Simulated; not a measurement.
# AlSiH2 (doublet): PBE, r2SCAN, PBE0, B3LYP, wB97M-V, B2PLYP, RPA-PBE over vertical spin and charge gaps, cc-pVDZ, part 2 of 3

Gaussian basis; cc-pVDZ, all electrons in the functionals, frozen cores in the correlation of double hybrids and RPA.

### 13 PBE0, charge 1, triplet

The input, in.yaml:

```yaml
crystal:
  periodic: [false, false, false]
  atoms:
    - {symbol: Si, position_ang: [0.000000, 0.000000, 1.274311]}
    - {symbol: Al, position_ang: [0.000000, 0.000000, -1.178752]}
    - {symbol: H, position_ang: [0.000000, -1.380606, -1.976865]}
    - {symbol: H, position_ang: [0.000000, 1.380606, -1.976865]}
basis:
  gaussian: {orbitals: cc-pVDZ}
total_charge: 1
magnetization: {spin_polarized: true, initial_magnetization: 2}
hamiltonian: {xc: {name: PBE0}}
output: {forces: true, orbitals: {seedname: orbitals}}
```

Run with:

```sh
> dft run in.yaml --threads 1 --pin off --events-out ev --progress --plain --max-ram 4096MiB --backend cpu
```

Log:

```text
Functional definition: PBE0
  name "PBE0"
  cite "Adamo & Barone, J. Chem. Phys. 110, 6158 (1999) doi:10.1063/1.478522"
  cite "Perdew, Burke & Ernzerhof, Phys. Rev. Lett. 77, 3865 (1996) doi:10.1103/PhysRevLett.77.3865"
  parent pbe
  parameter a = 0.25
  parameter kappa = 0.804
  parameter beta = 0.06672455060314922
  exchange = (1 - a)*pbe_x(kappa = kappa, mu = beta*pi^2/3) + a*exact_x
  correlation = pbe_c(beta = beta)
451 factors; integrals over basis functions are off by at most 9.9e-4 eV
mean field evaluation 1: about -14487.8654 eV, gradient 9.7e0 eV
mean field evaluation 2: about -14486.4194 eV, gradient 1.4e1 eV
mean field evaluation 4: about -14489.1589 eV, gradient 5.6e-1 eV
mean field evaluation 8: about -14489.2062 eV, gradient 2.6e-2 eV
mean field evaluation 16: about -14489.2062 eV, gradient 5.1e-5 eV
mean field -14489.20619968 eV, -532.4685067016 hartree, gradient 1.4e-5 eV, S^2 2.004687; 1 other end points of the search recorded, 0 dependent functions left out
the calculation of the forces begins
reference -14489.20622964 eV, -532.4685078024 hartree; 15, 13 occupied and 31, 33 virtual orbitals, 451 factors
Total energy: -14489.20622964 eV, -532.4685078024 hartree
Atom 0 at     0.000000     0.000000     1.274311 Å, force     0.000000    -0.000000     0.669556 eV/Å
Atom 1 at     0.000000     0.000000    -1.178752 Å, force    -0.000000    -0.000000    -1.824865 eV/Å
Atom 2 at     0.000000    -1.380606    -1.976865 Å, force     0.000000    -0.192900     0.577654 eV/Å
Atom 3 at     0.000000     1.380606    -1.976865 Å, force    -0.000000     0.192900     0.577654 eV/Å
Dipole moment:    -0.000000    -0.000000     0.376234 e Å
```

It took 2.2 s on 1 thread of AMD EPYC 7R13, shared host.

From the report: ⟨S²⟩ of the determinant 2.005 (pure triplet: 2.00).

From charge 0, doublet: +8.217 eV.

### 14 B3LYP, charge 0, doublet

in.yaml: that of step 13 with these lines changed.

```diff
@@ -9,5 +9,3 @@
   gaussian: {orbitals: cc-pVDZ}
-total_charge: 1
-magnetization: {spin_polarized: true, initial_magnetization: 2}
-hamiltonian: {xc: {name: PBE0}}
-output: {forces: true, orbitals: {seedname: orbitals}}
+magnetization: {spin_polarized: true, initial_magnetization: 1}
+hamiltonian: {xc: {name: B3LYP}}
```

The command is unchanged.

Log, shortened:

```text
Functional definition: B3LYP
  name "B3LYP"
  cite "Stephens, Devlin, Chabalowski & Frisch, J. Phys. Chem. 98, 11623 (1994) doi:10.1021/j100096a001"
  cite "Becke, Phys. Rev. A 38, 3098 (1988) doi:10.1103/PhysRevA.38.3098"
  cite "Lee, Yang & Parr, Phys. Rev. B 37, 785 (1988) doi:10.1103/PhysRevB.37.785"
  cite "Vosko, Wilk & Nusair, Can. J. Phys. 58, 1200 (1980) doi:10.1139/p80-159"
[...]
451 factors; integrals over basis functions are off by at most 9.9e-4 eV
[...]
mean field -14505.11113944 eV, -533.0530024570 hartree, gradient 9.1e-6 eV, S^2 0.752860; 4 other end points of the search recorded, 0 dependent functions left out
reference -14505.11135935 eV, -533.0530105385 hartree; 15, 14 occupied and 31, 32 virtual orbitals, 451 factors
Total energy: -14505.11135935 eV, -533.0530105385 hartree
```

It took 2.5 s on 1 thread of AMD EPYC 7R13, shared host.

From the report: ⟨S²⟩ of the determinant 0.753 (pure doublet: 0.75).

### 15 B3LYP, charge 0, quartet

in.yaml: that of step 14 with these lines changed.

```diff
@@ -9,3 +9,3 @@
   gaussian: {orbitals: cc-pVDZ}
-magnetization: {spin_polarized: true, initial_magnetization: 1}
+magnetization: {spin_polarized: true, initial_magnetization: 3}
 hamiltonian: {xc: {name: B3LYP}}
```

Same command.

Log, shortened:

```text
Functional definition: B3LYP
  name "B3LYP"
  cite "Stephens, Devlin, Chabalowski & Frisch, J. Phys. Chem. 98, 11623 (1994) doi:10.1021/j100096a001"
  cite "Becke, Phys. Rev. A 38, 3098 (1988) doi:10.1103/PhysRevA.38.3098"
  cite "Lee, Yang & Parr, Phys. Rev. B 37, 785 (1988) doi:10.1103/PhysRevB.37.785"
  cite "Vosko, Wilk & Nusair, Can. J. Phys. 58, 1200 (1980) doi:10.1139/p80-159"
[...]
451 factors; integrals over basis functions are off by at most 9.9e-4 eV
[...]
mean field -14504.56469715 eV, -533.0329210733 hartree, gradient 3.6e-5 eV, S^2 3.750891; 0 other end points of the search recorded, 0 dependent functions left out
reference -14504.56491734 eV, -533.0329291650 hartree; 16, 13 occupied and 30, 33 virtual orbitals, 451 factors
Total energy: -14504.56491734 eV, -533.0329291650 hartree
```

Wall time 1.3 s (1 thread of AMD EPYC 7R13, shared host).

From the report: ⟨S²⟩ of the determinant 3.751 (pure quartet: 3.75).

From charge 0, doublet: +0.546 eV.

### 16 B3LYP, charge 1, singlet

in.yaml: that of step 15 with these lines changed.

```diff
@@ -9,3 +9,4 @@
   gaussian: {orbitals: cc-pVDZ}
-magnetization: {spin_polarized: true, initial_magnetization: 3}
+total_charge: 1
+magnetization: {spin_polarized: true, initial_magnetization: 0}
 hamiltonian: {xc: {name: B3LYP}}
```

The command is unchanged.

Log, shortened:

```text
Functional definition: B3LYP
  name "B3LYP"
  cite "Stephens, Devlin, Chabalowski & Frisch, J. Phys. Chem. 98, 11623 (1994) doi:10.1021/j100096a001"
  cite "Becke, Phys. Rev. A 38, 3098 (1988) doi:10.1103/PhysRevA.38.3098"
  cite "Lee, Yang & Parr, Phys. Rev. B 37, 785 (1988) doi:10.1103/PhysRevB.37.785"
  cite "Vosko, Wilk & Nusair, Can. J. Phys. 58, 1200 (1980) doi:10.1139/p80-159"
[...]
451 factors; integrals over basis functions are off by at most 9.9e-4 eV
[...]
mean field -14497.13524824 eV, -532.7598938615 hartree, gradient 1.5e-5 eV, S^2 0.471716; 7 other end points of the search recorded, 0 dependent functions left out
reference -14497.13547826 eV, -532.7599023147 hartree; 14, 14 occupied and 32, 32 virtual orbitals, 451 factors
Total energy: -14497.13547826 eV, -532.7599023147 hartree
```

It took 4.5 s on 1 thread of AMD EPYC 7R13, shared host.

From the report: ⟨S²⟩ of the determinant 0.472 (pure singlet: 0.00).

From charge 0, doublet: +7.976 eV.

### 17 B3LYP, charge 1, triplet

in.yaml: that of step 16 with these lines changed.

```diff
@@ -10,3 +10,3 @@
 total_charge: 1
-magnetization: {spin_polarized: true, initial_magnetization: 0}
+magnetization: {spin_polarized: true, initial_magnetization: 2}
 hamiltonian: {xc: {name: B3LYP}}
```

Same command.

Log, shortened:

```text
Functional definition: B3LYP
  name "B3LYP"
  cite "Stephens, Devlin, Chabalowski & Frisch, J. Phys. Chem. 98, 11623 (1994) doi:10.1021/j100096a001"
  cite "Becke, Phys. Rev. A 38, 3098 (1988) doi:10.1103/PhysRevA.38.3098"
  cite "Lee, Yang & Parr, Phys. Rev. B 37, 785 (1988) doi:10.1103/PhysRevB.37.785"
  cite "Vosko, Wilk & Nusair, Can. J. Phys. 58, 1200 (1980) doi:10.1139/p80-159"
[...]
451 factors; integrals over basis functions are off by at most 9.9e-4 eV
[...]
mean field -14496.85774718 eV, -532.7496958859 hartree, gradient 6.5e-6 eV, S^2 2.003540; 1 other end points of the search recorded, 0 dependent functions left out
reference -14496.85797728 eV, -532.7497043418 hartree; 15, 13 occupied and 31, 33 virtual orbitals, 451 factors
Total energy: -14496.85797728 eV, -532.7497043418 hartree
```

It took 1.6 s on 1 thread of AMD EPYC 7R13, shared host.

From the report: ⟨S²⟩ of the determinant 2.004 (pure triplet: 2.00).

From charge 0, doublet: +8.253 eV.

### 18 wB97M-V, charge 0, doublet

in.yaml: that of step 17 with these lines changed.

```diff
@@ -9,4 +9,4 @@
   gaussian: {orbitals: cc-pVDZ}
-total_charge: 1
-magnetization: {spin_polarized: true, initial_magnetization: 2}
-hamiltonian: {xc: {name: B3LYP}}
+magnetization: {spin_polarized: true, initial_magnetization: 1}
+hamiltonian: {xc: {name: wB97M-V}}
+output: {orbitals: {seedname: orbitals}}
```

Same command.

Log, shortened:

```text
Functional definition: wB97M-V
  name "wB97M-V"
  cite "Mardirossian & Head-Gordon, J. Chem. Phys. 144, 214110 (2016) doi:10.1063/1.4952647"
  cite "Becke, J. Chem. Phys. 107, 8554 (1997) doi:10.1063/1.475007"
  cite "Vydrov & Van Voorhis, J. Chem. Phys. 133, 244103 (2010) doi:10.1063/1.3521275"
  # Of w^i u^j: cxij and so on, Table III.
[...]
  gx(w, u) = 1 - cx + cx01*u + cx10*w
[...]
451 factors; integrals over basis functions are off by at most 9.9e-4 eV
168 factors; integrals over basis functions are off by at most 1.7e-5 eV
[...]
mean field -14502.72895749 eV, -532.9654588851 hartree, gradient 8.9e-6 eV, S^2 0.751362; 3 other end points of the search recorded, 0 dependent functions left out
reference -14502.72899955 eV, -532.9654604307 hartree; 15, 14 occupied and 31, 32 virtual orbitals, 451 factors
Total energy: -14502.72899955 eV, -532.9654604307 hartree
```

Run time: 8 s. Hardware: 1 thread of AMD EPYC 7R13, shared host.

From the report: ⟨S²⟩ of the determinant 0.751 (pure doublet: 0.75).

### 19 wB97M-V, charge 0, quartet

in.yaml: that of step 18 with these lines changed.

```diff
@@ -9,4 +9,4 @@
   gaussian: {orbitals: cc-pVDZ}
-magnetization: {spin_polarized: true, initial_magnetization: 1}
+magnetization: {spin_polarized: true, initial_magnetization: 3}
 hamiltonian: {xc: {name: wB97M-V}}
-output: {orbitals: {seedname: orbitals}}
+output: {forces: true, orbitals: {seedname: orbitals}}
```

Same command.

Log:

```text
Functional definition: wB97M-V
  name "wB97M-V"
  cite "Mardirossian & Head-Gordon, J. Chem. Phys. 144, 214110 (2016) doi:10.1063/1.4952647"
  cite "Becke, J. Chem. Phys. 107, 8554 (1997) doi:10.1063/1.475007"
  cite "Vydrov & Van Voorhis, J. Chem. Phys. 133, 244103 (2010) doi:10.1063/1.3521275"
  # Of w^i u^j: cxij and so on, Table III.
  parameter omega = 0.3/bohr
  parameter cx = 0.15
  parameter cx01 = 1.007
  parameter cx10 = 0.259
  parameter css00 = 0.443
  parameter css04 = -1.437
  parameter css10 = -4.535
  parameter css20 = -3.390
  parameter css43 = 4.278
  parameter cos00 = 1.000
  parameter cos10 = 1.358
  parameter cos20 = 2.924
  parameter cos21 = -8.812
  parameter cos60 = -1.390
  parameter cos61 = 9.142
  parameter b = 6.0
  parameter c = 0.01
  gx(w, u) = 1 - cx + cx01*u + cx10*w
  gss(w, u) = css00 + css04*u^4 + css10*w + css20*w^2 + css43*w^4*u^3
  gos(w, u) = cos00 + cos10*w + (cos20 + cos21*u)*w^2 + (cos60 + cos61*u)*w^6
  exchange = spin_sum(e_x_unif_sr(omega)*gx(b97_w, b97_u_x)) + cx*exact_x_sr(omega) + exact_x_lr(omega)
  correlation = spin_sum(e_c_pw_mod_same_spin*gss(b97_w, b97_u_same))
      + integral(e_c_pw_mod_opposite_spin*gos(b97_w_opposite, b97_u_opposite)) + vv10(b, c)
451 factors; integrals over basis functions are off by at most 9.9e-4 eV
168 factors; integrals over basis functions are off by at most 1.7e-5 eV
mean field evaluation 1: about -14501.7153 eV, gradient 5.3e0 eV
mean field evaluation 2: about -14502.0600 eV, gradient 1.4e0 eV
mean field evaluation 4: about -14502.1256 eV, gradient 5.7e-1 eV
mean field evaluation 8: about -14502.1383 eV, gradient 3.7e-2 eV
mean field evaluation 16: about -14502.1384 eV, gradient 1.1e-4 eV
mean field -14502.13838105 eV, -532.9437556010 hartree, gradient 2.9e-5 eV, S^2 3.751145; 0 other end points of the search recorded, 0 dependent functions left out
the calculation of the forces begins
reference -14502.13842197 eV, -532.9437571049 hartree; 16, 13 occupied and 30, 33 virtual orbitals, 451 factors
Total energy: -14502.13842197 eV, -532.9437571049 hartree
Atom 0 at     0.000000     0.000000     1.274311 Å, force     0.000000     0.000000    -0.254001 eV/Å
Atom 1 at     0.000000     0.000000    -1.178752 Å, force    -0.000000     0.000000    -0.178780 eV/Å
Atom 2 at     0.000000    -1.380606    -1.976865 Å, force    -0.000000     0.049399     0.216391 eV/Å
Atom 3 at     0.000000     1.380606    -1.976865 Å, force     0.000000    -0.049399     0.216391 eV/Å
Dipole moment:    -0.000000    -0.000000    -0.056170 e Å
```

Run time: 6.5 s. Hardware: 1 thread of AMD EPYC 7R13, shared host.

From the report: ⟨S²⟩ of the determinant 3.751 (pure quartet: 3.75).

From charge 0, doublet: +0.591 eV.

### 20 wB97M-V, charge 1, singlet

in.yaml: that of step 19 with these lines changed.

```diff
@@ -9,4 +9,5 @@
   gaussian: {orbitals: cc-pVDZ}
-magnetization: {spin_polarized: true, initial_magnetization: 3}
+total_charge: 1
+magnetization: {spin_polarized: true, initial_magnetization: 0}
 hamiltonian: {xc: {name: wB97M-V}}
-output: {forces: true, orbitals: {seedname: orbitals}}
+output: {orbitals: {seedname: orbitals}}
```

The command is unchanged.

Log, shortened:

```text
Functional definition: wB97M-V
  name "wB97M-V"
  cite "Mardirossian & Head-Gordon, J. Chem. Phys. 144, 214110 (2016) doi:10.1063/1.4952647"
  cite "Becke, J. Chem. Phys. 107, 8554 (1997) doi:10.1063/1.475007"
  cite "Vydrov & Van Voorhis, J. Chem. Phys. 133, 244103 (2010) doi:10.1063/1.3521275"
  # Of w^i u^j: cxij and so on, Table III.
[...]
  gx(w, u) = 1 - cx + cx01*u + cx10*w
[...]
451 factors; integrals over basis functions are off by at most 9.9e-4 eV
168 factors; integrals over basis functions are off by at most 1.7e-5 eV
[...]
mean field -14494.88083582 eV, -532.6770457334 hartree, gradient 1.7e-6 eV, S^2 0.000000; 3 other end points of the search recorded, 0 dependent functions left out
reference -14494.88088148 eV, -532.6770474111 hartree; 14, 14 occupied and 32, 32 virtual orbitals, 451 factors
Total energy: -14494.88088148 eV, -532.6770474111 hartree
```

It took 8.5 s on 1 thread of AMD EPYC 7R13, shared host.

From the report: ⟨S²⟩ of the determinant 0.000 (pure singlet: 0.00).

From charge 0, doublet: +7.848 eV.

### 21 wB97M-V, charge 1, triplet

in.yaml: that of step 20 with these lines changed.

```diff
@@ -10,4 +10,4 @@
 total_charge: 1
-magnetization: {spin_polarized: true, initial_magnetization: 0}
+magnetization: {spin_polarized: true, initial_magnetization: 2}
 hamiltonian: {xc: {name: wB97M-V}}
-output: {orbitals: {seedname: orbitals}}
+output: {forces: true, orbitals: {seedname: orbitals}}
```

The command is unchanged.

Log:

```text
Functional definition: wB97M-V
  name "wB97M-V"
  cite "Mardirossian & Head-Gordon, J. Chem. Phys. 144, 214110 (2016) doi:10.1063/1.4952647"
  cite "Becke, J. Chem. Phys. 107, 8554 (1997) doi:10.1063/1.475007"
  cite "Vydrov & Van Voorhis, J. Chem. Phys. 133, 244103 (2010) doi:10.1063/1.3521275"
  # Of w^i u^j: cxij and so on, Table III.
  parameter omega = 0.3/bohr
  parameter cx = 0.15
  parameter cx01 = 1.007
  parameter cx10 = 0.259
  parameter css00 = 0.443
  parameter css04 = -1.437
  parameter css10 = -4.535
  parameter css20 = -3.390
  parameter css43 = 4.278
  parameter cos00 = 1.000
  parameter cos10 = 1.358
  parameter cos20 = 2.924
  parameter cos21 = -8.812
  parameter cos60 = -1.390
  parameter cos61 = 9.142
  parameter b = 6.0
  parameter c = 0.01
  gx(w, u) = 1 - cx + cx01*u + cx10*w
  gss(w, u) = css00 + css04*u^4 + css10*w + css20*w^2 + css43*w^4*u^3
  gos(w, u) = cos00 + cos10*w + (cos20 + cos21*u)*w^2 + (cos60 + cos61*u)*w^6
  exchange = spin_sum(e_x_unif_sr(omega)*gx(b97_w, b97_u_x)) + cx*exact_x_sr(omega) + exact_x_lr(omega)
  correlation = spin_sum(e_c_pw_mod_same_spin*gss(b97_w, b97_u_same))
      + integral(e_c_pw_mod_opposite_spin*gos(b97_w_opposite, b97_u_opposite)) + vv10(b, c)
451 factors; integrals over basis functions are off by at most 9.9e-4 eV
168 factors; integrals over basis functions are off by at most 1.7e-5 eV
mean field evaluation 1: about -14493.5487 eV, gradient 8.1e0 eV
mean field evaluation 2: about -14494.3631 eV, gradient 2.9e0 eV
mean field evaluation 4: about -14494.4625 eV, gradient 7.0e-1 eV
mean field evaluation 8: about -14494.5049 eV, gradient 1.1e-1 eV
mean field evaluation 16: about -14494.5056 eV, gradient 2.9e-4 eV
mean field -14494.50559736 eV, -532.6632559743 hartree, gradient 1.0e-5 eV, S^2 2.002428; 1 other end points of the search recorded, 0 dependent functions left out
the calculation of the forces begins
reference -14494.50564070 eV, -532.6632575668 hartree; 15, 13 occupied and 31, 33 virtual orbitals, 451 factors
Total energy: -14494.50564070 eV, -532.6632575668 hartree
Atom 0 at     0.000000     0.000000     1.274311 Å, force     0.000000     0.000000     0.815336 eV/Å
Atom 1 at     0.000000     0.000000    -1.178752 Å, force    -0.000000    -0.000000    -2.194279 eV/Å
Atom 2 at     0.000000    -1.380606    -1.976865 Å, force    -0.000000    -0.040316     0.689472 eV/Å
Atom 3 at     0.000000     1.380606    -1.976865 Å, force    -0.000000     0.040316     0.689472 eV/Å
Dipole moment:    -0.000000    -0.000000     0.414603 e Å
```

Run time: 8.5 s. Hardware: 1 thread of AMD EPYC 7R13, shared host.

From the report: ⟨S²⟩ of the determinant 2.002 (pure triplet: 2.00).

From charge 0, doublet: +8.223 eV.

### 22 B2PLYP, charge 0, doublet

in.yaml: that of step 21 with these lines changed.

```diff
@@ -9,5 +9,4 @@
   gaussian: {orbitals: cc-pVDZ}
-total_charge: 1
-magnetization: {spin_polarized: true, initial_magnetization: 2}
-hamiltonian: {xc: {name: wB97M-V}}
-output: {forces: true, orbitals: {seedname: orbitals}}
+magnetization: {spin_polarized: true, initial_magnetization: 1}
+hamiltonian: {xc: {name: B2PLYP}}
+correlation: {electrons: outside_noble_gas}
```

The command is unchanged.

Log, shortened:

```text
Functional definition: B2PLYP
  name "B2PLYP"
  cite "Grimme, J. Chem. Phys. 124, 034108 (2006) doi:10.1063/1.2148954"
  cite "Becke, Phys. Rev. A 38, 3098 (1988) doi:10.1103/PhysRevA.38.3098"
  cite "Lee, Yang & Parr, Phys. Rev. B 37, 785 (1988) doi:10.1103/PhysRevB.37.785"
[...]
451 factors; integrals over basis functions are off by at most 9.9e-4 eV
[...]
mean field -14495.96137882 eV, -532.7167549560 hartree, gradient 4.4e-6 eV, S^2 0.946734; 8 other end points of the search recorded, 0 dependent functions left out
10 core orbitals not correlated: weight in the atoms' cores, before any rotation towards them, 1.000 or more for the frozen orbitals, at most 0.000 for the correlated occupied ones
reference -14495.96151809 eV, -532.7167600743 hartree; 5, 4 occupied and 31, 32 virtual orbitals, 451 factors
second order -4.23183194 eV of doubles, -0.00000000 eV of singles
Total energy: -14497.10411272 eV, -532.7587496522 hartree
```

It took 4 s on 1 thread of AMD EPYC 7R13, shared host.

From the report: ⟨S²⟩ of the determinant 0.947 (pure doublet: 0.75).

[end of part 2 of 3]
